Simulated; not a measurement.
**BH₃S (triplet): correlated methods under varied settings at distance B1–H4 along a hydrogen transfer = 1.110 Å**

Aim: run BH₃S (triplet) at one geometry under a spread of methods and options, and see what each costs and gives.

Method: the settings change from run to run; program: unnamed code, Gaussian basis.

12 further runs of the same task are left out: 7 for a known fault of the program, 5 that didn't finish.

### Step 1. What is computed

The geometry derives from fragments relaxed apart (PBE0/def2-TZVP) and kept rigid, so it is no stationary point. A hydrogen atom is moved between rigid fragments.

5 atoms, charge 0, spin multiplicity 3.

Atoms are counted from 1 here; the program's logs count them from 0.

Bond lengths: B1–H2 1.193 Å, B1–H3 1.193 Å, B1–H4 1.110 Å. Angles: H2–B1–H3 120.0°, H2–B1–H4 120.0°, H3–B1–H4 120.0°.

### Step 2. HF/cc-pVDZ

The input, in.yaml:

```yaml
crystal:
  periodic: [false, false, false]
  atoms:
    - {symbol: B, position_ang: [-2.077161, 0.000000, 0.000000]}
    - {symbol: H, position_ang: [-2.673894, 1.033571, 0.000000]}
    - {symbol: H, position_ang: [-2.673894, -1.033571, 0.000000]}
    - {symbol: H, position_ang: [-0.967161, 0.000000, 0.000000]}
    - {symbol: S, position_ang: [0.898839, 0.000000, 0.000000]}
basis:
  gaussian: {orbitals: cc-pVDZ}
magnetization: {spin_polarized: true, initial_magnetization: 2}
hamiltonian: {xc: hf}
output: {forces: true, orbitals: {seedname: orbitals}}
```

On the command line:

```
$ dft run in.yaml --threads 1 --pin off --events-out ev --progress --plain --max-ram 2393MiB
```

The program printed:

```text
Functional definition: HF
  name "HF"
  cite "Fock, Z. Phys. 61, 126 (1930) doi:10.1007/BF01340294"
  parent pbe
  exchange = exact_x
  correlation = 0
451 factors; integrals over basis functions are off by at most 1.6e-3 eV
mean field evaluation 1: about -11532.5220 eV, gradient 9.2e0 eV
mean field evaluation 2: about -11532.5475 eV, gradient 9.3e0 eV
mean field evaluation 4: about -11533.7114 eV, gradient 9.5e-1 eV
mean field evaluation 8: about -11533.7353 eV, gradient 5.3e-2 eV
mean field evaluation 16: about -11533.7353 eV, gradient 3.3e-6 eV
mean field evaluation 32: about -11533.5733 eV, gradient 3.7e0 eV
mean field evaluation 64: about -11532.7707 eV, gradient 2.9e0 eV
mean field evaluation 96: about -11533.7024 eV, gradient 9.9e-2 eV
mean field -11533.73534002 eV, -423.8569558993 hartree, gradient 3.2e-6 eV, S^2 2.010155; 3 other end points of the search recorded, 0 dependent functions left out
the calculation of the forces begins
reference -11533.73534002 eV, -423.8569558993 hartree; 13, 11 occupied and 34, 36 virtual orbitals, 451 factors
Total energy: -11533.73534002 eV, -423.8569558993 hartree
Atom 0 at    -2.077161     0.000000     0.000000 Å, force    -3.281306    -0.000000    -0.000000 eV/Å
Atom 1 at    -2.673894     1.033571     0.000000 Å, force    -0.049145     0.111328     0.000000 eV/Å
Atom 2 at    -2.673894    -1.033571     0.000000 Å, force    -0.049145    -0.111328     0.000000 eV/Å
Atom 3 at    -0.967161     0.000000     0.000000 Å, force     1.461199    -0.000000     0.000000 eV/Å
Atom 4 at     0.898839     0.000000     0.000000 Å, force     1.918396     0.000000    -0.000000 eV/Å
Dipole moment:    -0.126133     0.000000     0.000000 e Å
```

It took 1.3 s on 1 thread of Intel Xeon Platinum 8488C, shared host.

From the report: ⟨S²⟩ of the determinant 2.010 (pure triplet: 2.00).

### Step 3. MP2 on UHF/STO-3G

Edit in.yaml of step 2 so:

```diff
@@ -9,5 +9,5 @@
 basis:
-  gaussian: {orbitals: cc-pVDZ}
+  gaussian: {orbitals: STO-3G, point_charges: [{charge: 1.00, position_ang: [3.787, 0.595, 0.290]}]}
 magnetization: {spin_polarized: true, initial_magnetization: 2}
-hamiltonian: {xc: hf}
-output: {forces: true, orbitals: {seedname: orbitals}}
+correlation: {method: mp2, electrons: outside_noble_gas}
+scf: {lower_state_search: light}
```

Same command.

The program printed:

```text
Functional definition: HF
  name "HF"
  cite "Fock, Z. Phys. 61, 126 (1930) doi:10.1007/BF01340294"
  parent pbe
  exchange = exact_x
  correlation = 0
194 factors; integrals over basis functions are off by at most 3.3e-5 eV
mean field evaluation 1: about -11404.0801 eV, gradient 1.2e1 eV
mean field evaluation 2: about -11404.1026 eV, gradient 1.2e1 eV
mean field evaluation 4: about -11406.2818 eV, gradient 1.1e0 eV
mean field evaluation 8: about -11406.3066 eV, gradient 2.7e-2 eV
mean field evaluation 16: about -11406.3070 eV, gradient 1.9e-8 eV
mean field evaluation 32: about -11406.2896 eV, gradient 8.5e-4 eV
mean field -11406.30702527 eV, -419.1740517059 hartree, gradient 1.9e-8 eV, S^2 2.001572; 8 other end points of the search recorded, 0 dependent functions left out
6 core orbitals not correlated: weight in the atoms' cores, before any rotation towards them, 1.000 or more for the frozen orbitals, at most 0.000 for the correlated occupied ones
reference -11406.30702527 eV, -419.1740517059 hartree; 7, 5 occupied and 4, 6 virtual orbitals, 194 factors
second order -0.97674829 eV of doubles, -0.00000000 eV of singles
Total energy: -11407.28377356 eV, -419.2099465435 hartree
```

It took 0.27 s on 1 thread of Intel Xeon Platinum 8488C, shared host.

From the report: ⟨S²⟩ of the determinant 2.002 (pure triplet: 2.00).

### Step 4. BCCD(T) on ROHF/cc-pVDZ

The input, in.yaml:

```yaml
crystal:
  periodic: [false, false, false]
  atoms:
    - {symbol: B, position_ang: [-2.077161, 0.000000, 0.000000]}
    - {symbol: H, position_ang: [-2.673894, 1.033571, 0.000000]}
    - {symbol: H, position_ang: [-2.673894, -1.033571, 0.000000]}
    - {symbol: H, position_ang: [-0.967161, 0.000000, 0.000000]}
    - {symbol: S, position_ang: [0.898839, 0.000000, 0.000000]}
basis:
  gaussian: {orbitals: cc-pVDZ}
magnetization: {spin_polarized: false, initial_magnetization: 2}
correlation: {method: bccd_t, electrons: valence}
```

Launched as before.

The program printed:

```text
Functional definition: HF
  name "HF"
  cite "Fock, Z. Phys. 61, 126 (1930) doi:10.1007/BF01340294"
  parent pbe
  exchange = exact_x
  correlation = 0
451 factors; integrals over basis functions are off by at most 1.6e-3 eV
mean field evaluation 1: about -11532.3254 eV, gradient 1.1e1 eV
mean field evaluation 2: about -11532.3492 eV, gradient 1.1e1 eV
mean field evaluation 4: about -11533.5846 eV, gradient 1.1e0 eV
mean field evaluation 8: about -11533.6028 eV, gradient 8.8e-2 eV
mean field evaluation 16: about -11532.3252 eV, gradient 1.1e1 eV
mean field evaluation 32: about -11533.6029 eV, gradient 1.7e-5 eV
mean field evaluation 64: about -11532.8247 eV, gradient 5.7e-1 eV
mean field evaluation 96: about -11533.6004 eV, gradient 5.4e-1 eV
mean field evaluation 128: about -11532.7510 eV, gradient 6.6e-2 eV
mean field evaluation 160: about -11533.5650 eV, gradient 2.7e-4 eV
mean field evaluation 192: about -11533.5650 eV, gradient 3.7e-2 eV
mean field evaluation 224: about -11533.6029 eV, gradient 5.0e-4 eV
mean field evaluation 256: about -11533.5850 eV, gradient 1.1e0 eV
mean field evaluation 288: about -11526.1683 eV, gradient 2.5e-1 eV
mean field -11533.60294955 eV, -423.8520906393 hartree, gradient 1.9e-6 eV, S^2 2.000000; 14 other end points of the search recorded, 0 dependent functions left out
mean field evaluation 320: about -11533.7328 eV, gradient 7.5e-2 eV
mean field evaluation 352: about -11533.6822 eV, gradient 2.6e0 eV
mean field evaluation 384: about -11532.0255 eV, gradient 9.4e0 eV
determinant -11533.60294955 eV, -423.8520906393 hartree, with singles and doubles -11539.87752249 eV, -424.0826769417 hartree
determinant -11533.56501315 eV, -423.8506965021 hartree, with singles and doubles -11539.83591925 eV, -424.0811480507 hartree
determinant -11532.75104791 eV, -423.8207838313 hartree, with singles and doubles -11539.01266743 eV, -424.0508941043 hartree
determinant -11533.60294955 eV, -423.8520906393 hartree, with singles and doubles -11539.87758612 eV, -424.0826792801 hartree
determinant -11533.56501315 eV, -423.8506965021 hartree, with singles and doubles -11539.83588765 eV, -424.0811468896 hartree
6 core orbitals not correlated: weight in the atoms' cores, before any rotation towards them, 1.000 or more for the frozen orbitals, at most 0.000 for the correlated occupied ones
reference -11533.60294955 eV, -423.8520906393 hartree; 7, 5 occupied and 34, 36 virtual orbitals, 451 factors
second order -5.07300780 eV of doubles, -0.08542470 eV of singles
cycle   1  -6.27494647 eV  change   -3.1e-4 eV  update   2.3e-3
cycle   2  -6.27359388 eV  change    1.4e-3 eV  update   8.5e-4
cycle   3  -6.27304042 eV  change    5.5e-4 eV  update   4.3e-4
cycle   4  -6.27311607 eV  change   -7.6e-5 eV  update   1.5e-4
cycle   5  -6.27316747 eV  change   -5.1e-5 eV  update   6.9e-5
cycle   6  -6.27316485 eV  change    2.6e-6 eV  update   2.5e-5
cycle   7  -6.27316343 eV  change    1.4e-6 eV  update   1.1e-5
perturbative correction -0.10010116 eV, -0.0036786496 hartree
Total energy: -11539.97621414 eV, -424.0863037927 hartree
```

Run time: 5.5 s. Hardware: 1 thread of Intel Xeon Platinum 8488C, shared host.

From the report: correlation -6.3733 eV; largest double amplitude 0.04.

### Step 5. CCSDT(Q) on UHF/6-31G

Edit in.yaml of step 4 so:

```diff
@@ -9,4 +9,5 @@
 basis:
-  gaussian: {orbitals: cc-pVDZ}
-magnetization: {spin_polarized: false, initial_magnetization: 2}
-correlation: {method: bccd_t, electrons: valence}
+  gaussian: {orbitals: 6-31G}
+magnetization: {spin_polarized: true, initial_magnetization: 2}
+correlation: {method: ccsdt_q, electrons: outside_noble_gas}
+accuracy: high
```

Launched as before.

The program printed:

```text
Functional definition: HF
  name "HF"
  cite "Fock, Z. Phys. 61, 126 (1930) doi:10.1007/BF01340294"
  parent pbe
  exchange = exact_x
  correlation = 0
626 factors; integrals over basis functions are off by at most 3.8e-9 eV
mean field evaluation 1: about -11531.4540 eV, gradient 8.9e0 eV
mean field evaluation 2: about -11531.4516 eV, gradient 8.9e0 eV
mean field evaluation 4: about -11532.6291 eV, gradient 1.1e0 eV
mean field evaluation 8: about -11532.6614 eV, gradient 3.6e-2 eV
mean field evaluation 16: about -11532.4669 eV, gradient 3.2e0 eV
mean field evaluation 32: about -11532.6615 eV, gradient 2.2e-6 eV
mean field evaluation 64: about -11531.7894 eV, gradient 2.8e-8 eV
mean field evaluation 96: about -11532.1705 eV, gradient 2.2e0 eV
mean field evaluation 128: about -11532.6104 eV, gradient 7.6e-1 eV
mean field evaluation 160: about -11532.4310 eV, gradient 3.2e0 eV
mean field evaluation 192: about -11531.7887 eV, gradient 2.1e-1 eV
mean field evaluation 224: about -11532.6219 eV, gradient 1.6e-3 eV
mean field -11532.66146185 eV, -423.8174916043 hartree, gradient 1.4e-8 eV, S^2 2.005035; 14 other end points of the search recorded, 0 dependent functions left out
determinant -11532.66146185 eV, -423.8174916043 hartree, with singles and doubles -11535.36427273 eV, -423.9168180722 hartree
determinant -11532.62188465 eV, -423.8160371692 hartree, with singles and doubles -11535.31749573 eV, -423.9150990492 hartree
determinant -11531.78941534 eV, -423.7854444861 hartree, with singles and doubles -11534.39330643 eV, -423.8811357188 hartree
determinant -11532.66146185 eV, -423.8174916043 hartree, with singles and doubles -11535.36406309 eV, -423.9168103680 hartree
determinant -11532.62188465 eV, -423.8160371692 hartree, with singles and doubles -11535.31733133 eV, -423.9150930075 hartree
6 core orbitals not correlated: weight in the atoms' cores, before any rotation towards them, 1.000 or more for the frozen orbitals, at most 0.000 for the correlated occupied ones
reference -11532.66146185 eV, -423.8174916043 hartree; 7, 5 occupied and 15, 17 virtual orbitals, 626 factors
second order -2.08268973 eV of doubles, -0.00000000 eV of singles
cycle   1  -2.52052998 eV  change   -4.4e-1 eV  update   5.1e-2
cycle   2  -2.72739422 eV  change   -2.1e-1 eV  update   2.0e-2
cycle   3  -2.74433813 eV  change   -1.7e-2 eV  update   7.8e-3
cycle   4  -2.74865330 eV  change   -4.3e-3 eV  update   4.4e-3
cycle   5  -2.74819527 eV  change    4.6e-4 eV  update   2.4e-3
cycle   6  -2.74797479 eV  change    2.2e-4 eV  update   1.4e-3
cycle   7  -2.74823580 eV  change   -2.6e-4 eV  update   6.9e-4
cycle   8  -2.74843575 eV  change   -2.0e-4 eV  update   3.4e-4
cycle   9  -2.74844816 eV  change   -1.2e-5 eV  update   1.6e-4
cycle  10  -2.74841946 eV  change    2.9e-5 eV  update   8.8e-5
cycle  11  -2.74842519 eV  change   -5.7e-6 eV  update   5.8e-5
cycle  12  -2.74843740 eV  change   -1.2e-5 eV  update   3.5e-5
cycle  13  -2.74844450 eV  change   -7.1e-6 eV  update   1.5e-5
cycle  14  -2.74844771 eV  change   -3.2e-6 eV  update   7.5e-6
cycle  15  -2.74844724 eV  change    4.7e-7 eV  update   3.6e-6
cycle  16  -2.74844677 eV  change    4.6e-7 eV  update   2.1e-6
cycle  17  -2.74844639 eV  change    3.9e-7 eV  update   1.2e-6
cycle  18  -2.74844628 eV  change    1.1e-7 eV  update   6.9e-7
cycle  19  -2.74844629 eV  change   -1.6e-8 eV  update   4.3e-7
cycle  20  -2.74844635 eV  change   -5.3e-8 eV  update   2.3e-7
cycle  21  -2.74844636 eV  change   -1.2e-8 eV  update   1.7e-7
cycle  22  -2.74844636 eV  change   -1.6e-9 eV  update   9.3e-8
cycle  23  -2.74844637 eV  change   -1.0e-8 eV  update   4.8e-8
cycle  24  -2.74844637 eV  change   -3.3e-9 eV  update   3.1e-8
cycle  25  -2.74844636 eV  change    1.4e-8 eV  update   2.1e-8
cycle  26  -2.74844636 eV  change   -2.1e-9 eV  update   1.6e-8
cycle  27  -2.74844636 eV  change    4.0e-9 eV  update   1.7e-8
cycle  28  -2.74844636 eV  change    1.1e-9 eV  update   9.3e-9
cycle  29  -2.74844636 eV  change   -1.3e-9 eV  update   5.2e-9
cycle  30  -2.74844636 eV  change   -1.5e-9 eV  update   2.8e-9
cycle  31  -2.74844636 eV  change  -8.9e-10 eV  update   1.7e-9
cycle  32  -2.74844636 eV  change  -1.7e-10 eV  update  8.5e-10
perturbative correction -0.00044519 eV, -0.0000163603 hartree
Total energy: -11535.41035340 eV, -423.9185115054 hartree
```

It took 8 s on 1 thread of Intel Xeon Platinum 8488C, shared host.

From the report: ⟨S²⟩ of the determinant 2.005 (pure triplet: 2.00); correlation -2.7489 eV; T1 0.010; largest double amplitude 0.05.

### Step 6. The runs in one table

Where basis and cores are those of an earlier UCCSDT(Q)/cc-pVDZ run (-11540.0026 eV), and the state is the same kind, the miss against it is given.

```
                                    level         correlated  functions  energy (eV)  from UCCSDT(Q) (meV)    time
                               HF/cc-pVDZ                            47  -11533.7353                6267.3   1.3 s
MP2 on UHF/STO-3G (beside a point charge)  outside noble gas         17  -11407.2838                        0.27 s
                  BCCD(T) on ROHF/cc-pVDZ            valence         47  -11539.9762                  26.4   5.5 s
                    CCSDT(Q) on UHF/6-31G  outside noble gas         28  -11535.4104                           8 s
```

### Step 7. What came out

```
quantity                                              value
    runs                                                  4
quickest  MP2 on UHF/STO-3G (beside a point charge), 0.27 s
 slowest                         CCSDT(Q) on UHF/6-31G, 8 s
```

What this shows: Total energies in different bases, with other cores or another treatment of relativity can't be set against each other. CCSDT(Q) on UHF/6-31G took 30 times as long as MP2 on UHF/STO-3G (beside a point charge); the jobs differ in more than the method. Hartree-Fock, CASSCF and CASCI lack dynamic correlation by design.
